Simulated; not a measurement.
We consider fcc Sr, described by Hartree–Fock (PAW).

Run with plane-wave cutoff 460 eV, 10×10×10 k mesh, Fermi–Dirac smearing 0.05 eV, scalar-relativistic PAW data made under PBE.

Energies at three volumes about the minimum:

| V (Å³/atom) | E − E_lowest (meV/atom) |
|---|---|
| 66.916 | 1.56 |
| 68.632 | 0.00 |
| 70.348 | 1.00 |

Problem. Fit a parabola by hand: where is the minimum, what lattice constant follows, and what is the bulk modulus?

Solution. Slopes: (0.00 − 1.56)/(68.632 − 66.916) = -0.909 and (1.00 − 0.00)/(70.348 − 68.632) = 0.583 meV/Å³. Curvature E″ = 2 × (0.583 − (-0.909))/(70.348 − 66.916) = 0.869 meV/Å⁶. From the middle of the first interval, the slope vanishes at V0 = 67.7740 − (-0.909)/0.869 = 68.820 Å³/atom. B = V0 E″ = 68.820 × 0.869 meV/Å³ × 0.1602 GPa per meV/Å³ = 9.58 GPa. With 4 atoms in the cube, a = (4 × 68.820)^(1/3) = 6.505 Å. The full Birch–Murnaghan fit to all volumes gives V0 = 68.786 Å³/atom and B0 = 9.46 GPa.

Measured, for comparison: bulk modulus 12.5 GPa (corrected for temperature and zero-point phonon effects, our sources range from 12.0 to 12.5; as tabulated in Levämäki et al. (2014), arXiv:1402.3671); lattice constant a 6.045 Å (low-temperature or extrapolated to 0 K; zero-point anharmonic expansion removed; as tabulated in Csonka et al. (2009), arXiv:0903.4037). Computed (rounded) less measured: bulk modulus -24 % (-21 % to -24 % over the range).

Note: the cell's volume is over a tenth larger than the measured one. Hartree–Fock leaves out electron correlation, which helps to bind this metal.
